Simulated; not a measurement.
# CHSi (quartet): inputs that go wrong at distance Si1–H3 = 3.335 Å

2 inputs are run for CHSi (quartet) as typed; the log has to tell whether the result can be used and what must change.

The runs use an electronic-structure code, Gaussian basis; the settings change from run to run.

14 further runs of the same task are left out: 2 for a mislabelled method, 7 that didn't finish, 5 set aside as unsound or not needed.

### 1 The system

The geometry derives from a PBE0/def2-TZVP stationary point (not a proven minimum). One bond is set to the value named and the two fragments are kept rigid.

3 atoms, charge 0, spin multiplicity 4.

Atoms are counted from 1 here; the program's logs count them from 0.

Bond lengths: Si1–C2 1.840 Å.

Geometry (Å):

```xyz
3
charge 0, multiplicity 4
Si    0.0000   -0.1263    0.5174
C     0.0000    0.0331   -1.3156
H     0.0000    3.1249    1.2601
```

### 2 Try 1

in.yaml

```yaml
crystal:
  periodic: [false, false, false]
  atoms:
    - {symbol: Si, position_ang: [0.000000, -0.126318, 0.517390]}
    - {symbol: C, position_ang: [0.000000, 0.033135, -1.315595]}
    - {symbol: H, position_ang: [0.000000, 3.124934, 1.260074]}
basis:
  gaussian: {orbitals: STO-3G}
magnetization: {spin_polarized: false, initial_magnetization: 3}
correlation: {method: fic_mrcisd_q_relaxed, electrons: valence, active_space: {window: {electrons: 3, orbitals: 5}, states: [{multiplicity: 4, weights: [0.5, 1, 1, 0.5]}], root: 2}}
accuracy: high
```

The run is started by

```
$ dft run in.yaml --threads 1 --pin off --events-out ev --progress --plain --max-ram 2393MiB
```

The log of the run:

```text
Functional definition: HF
  name "HF"
  cite "Fock, Z. Phys. 61, 126 (1930) doi:10.1007/BF01340294"
  parent pbe
  exchange = exact_x
  correlation = 0
242 factors; integrals over basis functions are off by at most 1.1e-8 eV
mean field evaluation 1: about -8786.7417 eV, gradient 7.4e0 eV
mean field evaluation 2: about -8786.7565 eV, gradient 7.4e0 eV
mean field evaluation 4: about -8793.1897 eV, gradient 1.1e1 eV
mean field evaluation 8: about -8794.6535 eV, gradient 5.8e-1 eV
mean field evaluation 16: about -8794.7421 eV, gradient 2.6e-1 eV
mean field evaluation 32: about -8794.4745 eV, gradient 1.5e-4 eV
mean field evaluation 64: about -8794.7318 eV, gradient 8.8e-9 eV
mean field evaluation 96: about -8794.7337 eV, gradient 1.5e-2 eV
mean field evaluation 128: about -8794.5057 eV, gradient 7.1e-2 eV
mean field evaluation 160: about -8794.7462 eV, gradient 1.3e-1 eV
mean field evaluation 192: about -8794.4493 eV, gradient 5.0e0 eV
mean field evaluation 224: about -8792.6002 eV, gradient 6.4e0 eV
mean field evaluation 256: about -8794.7318 eV, gradient 9.7e-5 eV
mean field evaluation 288: about -8794.6525 eV, gradient 1.2e-4 eV
mean field evaluation 320: about -8794.6525 eV, gradient 3.9e-8 eV
mean field -8794.74738820 eV, -323.2010052224 hartree, gradient 2.1e-8 eV, S^2 3.750000; 18 other end points of the search recorded, 0 dependent functions left out
[... 1 line left out ...]
state -8795.49491949 eV, -323.2284764907 hartree
state -8792.70348315 eV, -323.1258930974 hartree
state -8792.70130864 eV, -323.1258131857 hartree
state -8792.60542694 eV, -323.1222895982 hartree
contracted CI cycle   1: correlation 0.00000000 eV, 0.0000000000 hartree, residual 7.40e0 eV
contracted CI cycle   2: correlation -1.61343481 eV, -0.0592926356 hartree, residual 2.58e0 eV
contracted CI cycle   3: correlation -1.84233006 eV, -0.0677043809 hartree, residual 1.22e0 eV
contracted CI cycle   4: correlation -1.89982088 eV, -0.0698171294 hartree, residual 4.63e-1 eV
contracted CI cycle   5: correlation -1.90608230 eV, -0.0700472325 hartree, residual 2.62e-1 eV
contracted CI cycle   6: correlation -1.90875787 eV, -0.0701455581 hartree, residual 1.35e-1 eV
contracted CI cycle   7: correlation -1.90953180 eV, -0.0701739994 hartree, residual 6.71e-2 eV
contracted CI cycle   8: correlation -1.90974118 eV, -0.0701816938 hartree, residual 3.25e-2 eV
contracted CI cycle   9: correlation -1.90979493 eV, -0.0701836691 hartree, residual 1.50e-2 eV
contracted CI cycle  10: correlation -1.90980795 eV, -0.0701841476 hartree, residual 1.17e-2 eV
contracted CI cycle  11: correlation -1.90981867 eV, -0.0701845417 hartree, residual 1.14e-2 eV
contracted CI cycle  12: correlation -1.90983452 eV, -0.0701851241 hartree, residual 1.77e-2 eV
contracted CI cycle  13: correlation -1.90987533 eV, -0.0701866237 hartree, residual 2.87e-2 eV
contracted CI cycle  14: correlation -1.90995801 eV, -0.0701896624 hartree, residual 3.77e-2 eV
contracted CI cycle  15: correlation -1.91005814 eV, -0.0701933420 hartree, residual 2.78e-2 eV
contracted CI cycle  16: correlation -1.91009276 eV, -0.0701946144 hartree, residual 9.46e-3 eV
contracted CI cycle  17: correlation -1.91009745 eV, -0.0701947865 hartree, residual 4.85e-3 eV
contracted CI cycle  18: correlation -1.91009876 eV, -0.0701948348 hartree, residual 2.97e-3 eV
contracted CI cycle  19: correlation -1.91009928 eV, -0.0701948538 hartree, residual 2.40e-3 eV
contracted CI cycle  20: correlation -1.91009961 eV, -0.0701948658 hartree, residual 1.61e-3 eV
contracted CI cycle  21: correlation -1.91009972 eV, -0.0701948699 hartree, residual 8.28e-4 eV
contracted CI cycle  22: correlation -1.91009975 eV, -0.0701948711 hartree, residual 4.79e-4 eV
contracted CI cycle  23: correlation -1.91009976 eV, -0.0701948714 hartree, residual 2.79e-4 eV
contracted CI cycle  24: correlation -1.91009976 eV, -0.0701948716 hartree, residual 1.30e-4 eV
contracted CI cycle  25: correlation -1.91009976 eV, -0.0701948716 hartree, residual 4.54e-5 eV
[... 834 lines left out ...]
contracted CI cycle 218: correlation -1.65457064 eV, -0.0608043496 hartree, residual 1.67e-6 eV
contracted CI cycle 219: correlation -1.65457064 eV, -0.0608043496 hartree, residual 1.16e-6 eV
contracted CI cycle 220: correlation -1.65457064 eV, -0.0608043496 hartree, residual 1.55e-6 eV
contracted CI cycle 221: correlation -1.65457064 eV, -0.0608043496 hartree, residual 2.98e-6 eV
contracted CI cycle 222: correlation -1.65457064 eV, -0.0608043496 hartree, residual 1.15e-6 eV
contracted CI cycle 223: correlation -1.65457064 eV, -0.0608043496 hartree, residual 1.05e-6 eV
contracted CI cycle 224: correlation -1.65457064 eV, -0.0608043496 hartree, residual 1.93e-6 eV
contracted CI cycle 225: correlation -1.65457064 eV, -0.0608043496 hartree, residual 3.52e-5 eV
contracted CI cycle 226: correlation -1.65457064 eV, -0.0608043496 hartree, residual 2.34e-6 eV
contracted CI cycle 227: correlation -1.65457064 eV, -0.0608043496 hartree, residual 1.68e-6 eV
contracted CI cycle 228: correlation -1.65457064 eV, -0.0608043496 hartree, residual 1.83e-6 eV
contracted CI cycle 229: correlation -1.65457064 eV, -0.0608043496 hartree, residual 9.39e-4 eV
contracted CI cycle 230: correlation -1.65457064 eV, -0.0608043496 hartree, residual 1.35e-6 eV
contracted CI cycle 231: correlation -1.65457064 eV, -0.0608043496 hartree, residual 6.17e-7 eV
contracted CI cycle 232: correlation -1.65457064 eV, -0.0608043496 hartree, residual 2.93e-7 eV
contracted CI cycle 233: correlation -1.65457064 eV, -0.0608043496 hartree, residual 2.74e-7 eV
contracted CI cycle 234: correlation -1.65457064 eV, -0.0608043496 hartree, residual 1.23e-6 eV
contracted CI cycle 235: correlation -1.65457064 eV, -0.0608043496 hartree, residual 3.04e-7 eV
contracted CI cycle 236: correlation -1.65457064 eV, -0.0608043496 hartree, residual 1.38e-7 eV
contracted CI cycle 237: correlation -1.65457064 eV, -0.0608043496 hartree, residual 1.32e-7 eV
contracted CI cycle 238: correlation -1.65457064 eV, -0.0608043496 hartree, residual 8.07e-8 eV
contracted CI cycle 239: correlation -1.65457064 eV, -0.0608043496 hartree, residual 7.29e-8 eV
contracted CI cycle 240: correlation -1.65457064 eV, -0.0608043496 hartree, residual 3.78e-7 eV
contracted CI cycle 241: correlation -1.65457064 eV, -0.0608043496 hartree, residual 6.02e-8 eV
contracted CI cycle 242: correlation -1.65457064 eV, -0.0608043496 hartree, residual 3.82e-8 eV
contracted CI cycle 243: correlation -1.65457064 eV, -0.0608043496 hartree, residual 3.99e-8 eV
contracted CI cycle 244: correlation -1.65457064 eV, -0.0608043496 hartree, residual 3.79e-8 eV
contracted CI cycle 245: correlation -1.65457064 eV, -0.0608043496 hartree, residual 1.34e-7 eV
contracted CI cycle 246: correlation -1.65457064 eV, -0.0608043496 hartree, residual 6.61e-8 eV
contracted CI cycle 247: correlation -1.65457064 eV, -0.0608043496 hartree, residual 5.03e-8 eV
contracted CI cycle 248: correlation -1.65457064 eV, -0.0608043496 hartree, residual 7.78e-8 eV
contracted CI cycle 249: correlation -1.65457064 eV, -0.0608043496 hartree, residual 4.81e-7 eV
contracted CI cycle 250: correlation -1.65457064 eV, -0.0608043496 hartree, residual 6.23e-8 eV
contracted CI cycle 251: correlation -1.65457064 eV, -0.0608043496 hartree, residual 4.62e-8 eV
contracted CI cycle 252: correlation -1.65457064 eV, -0.0608043496 hartree, residual 4.26e-8 eV
contracted CI cycle 253: correlation -1.65457064 eV, -0.0608043496 hartree, residual 6.75e-8 eV
contracted CI cycle 254: correlation -1.65457064 eV, -0.0608043496 hartree, residual 1.03e-7 eV
contracted CI cycle 255: correlation -1.65457064 eV, -0.0608043496 hartree, residual 3.70e-8 eV
contracted CI cycle 256: correlation -1.65457064 eV, -0.0608043496 hartree, residual 2.29e-8 eV
contracted CI cycle 257: correlation -1.65457064 eV, -0.0608043496 hartree, residual 1.83e-8 eV
contracted CI cycle 258: correlation -1.65457064 eV, -0.0608043496 hartree, residual 3.05e-8 eV
contracted CI cycle 259: correlation -1.65457064 eV, -0.0608043496 hartree, residual 6.89e-8 eV
contracted CI cycle 260: correlation -1.65457064 eV, -0.0608043496 hartree, residual 5.19e-8 eV
contracted CI cycle 261: correlation -1.65457064 eV, -0.0608043496 hartree, residual 2.62e-8 eV
contracted CI cycle 262: correlation -1.65457064 eV, -0.0608043496 hartree, residual 2.08e-8 eV
contracted CI cycle 263: correlation -1.65457064 eV, -0.0608043496 hartree, residual 1.20e-8 eV
state -8792.60542694 eV, -323.1222895982 hartree; corrected -8795.43821507 eV, -323.2263926418 hartree
WARN: the results are in doubt because the states' residual is 1.2e-3 eV, above 4.7e-5 eV
WARN: the results are in doubt because the states' residual is 6.0e-5 eV, above 4.7e-5 eV
Total energy: -8794.34546318 eV, -323.1862347504 hartree
In doubt: the states' residual is 1.2e-3 eV, above 4.7e-5 eV
In doubt: the states' residual is 6.0e-5 eV, above 4.7e-5 eV
```

Run time: 4.1 s. Hardware: 1 thread of AMD EPYC 9R14, shared host.

**Diagnosis.** The run did not converge.

### 3 Try 2

in.yaml

```yaml
crystal:
  periodic: [false, false, false]
  atoms:
    - {symbol: Si, position_ang: [0.000000, -0.126318, 0.517390]}
    - {symbol: C, position_ang: [0.000000, 0.033135, -1.315595]}
    - {symbol: H, position_ang: [0.000000, 3.124934, 1.260074]}
basis:
  gaussian: {orbitals: 6-31G}
magnetization: {spin_polarized: false, initial_magnetization: 3}
correlation: {method: fic_mrcisd_q, electrons: valence, active_space: {window: {electrons: 5, orbitals: 5}, states: [{multiplicity: 4, weights: [1, 1]}], root: 5}}
```

Launched as before.

The log of the run:

```text
Error: the active space averages no state 5, counted from zero
```

Run time: 0.03 s. Hardware: 1 thread of AMD EPYC 9R14, shared host.

**Diagnosis.** The run was refused. The root asked for lies beyond the states averaged. Cure: average more states or name a lower root.

### 4 Summary

```
try                          level          ended                                               cause    time
  1  MRCISD+Q(relaxed)(3,5)/STO-3G  not converged                                         see the log   4.1 s
  2            MRCISD+Q(5,5)/6-31G        refused  the root asked for lies beyond the states averaged  0.03 s
```

1 not converged, 1 refused.
